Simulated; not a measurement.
In PBEsol (plane waves, PAW), AlCo in the CsCl type structure (Pm-3m) relaxes to a = 2.823 Å. Its formation energy from the elements is -0.62 eV/atom, with no fitted shifts.

Electronic character: metallic (no gap). The magnetic state found is non-magnetic (starting moments vanished).

The bulk modulus is 194 GPa. The relaxed-ion elastic constants in GPa are C11 = 305, C12 = 138, C44 = 153. The elastic constants imply a Debye temperature near 641 K. The highest mode at Γ lies at 340 cm⁻¹.

Measured, for comparison: a (Å) 2.861 [room temperature; as given in arXiv:1910.09660] against 2.823; B₀ (GPa) 162 [room temperature; as given in arXiv:1910.09660] against 194; ΔH_f (eV/atom) -0.54 [room temperature; 298 K; as given in Amanda Wang, Ryan Kingsbury, Matthew McDermott et al., Scientific Reports (2021), doi:10.1038/s41598-021-94550-5] against -0.62. The calculation is for a static lattice.

The cell was relaxed with PBEsol under the symmetry of its start; of distortions, only those at the zone centre were tested. The workflow began spin-polarised and lost its moments. As this level gives no gap, shear constants depend on the k-mesh and smearing (Fermi–Dirac, 0.1 eV here). As this level gives no gap, phonon frequencies hold no LO–TO term and depend on the k-mesh and smearing (Fermi–Dirac, 0.1 eV here). The references are the lowest solids computed at this level, not always the standard phases.

Potentials: the later of the program's two PAW sets.
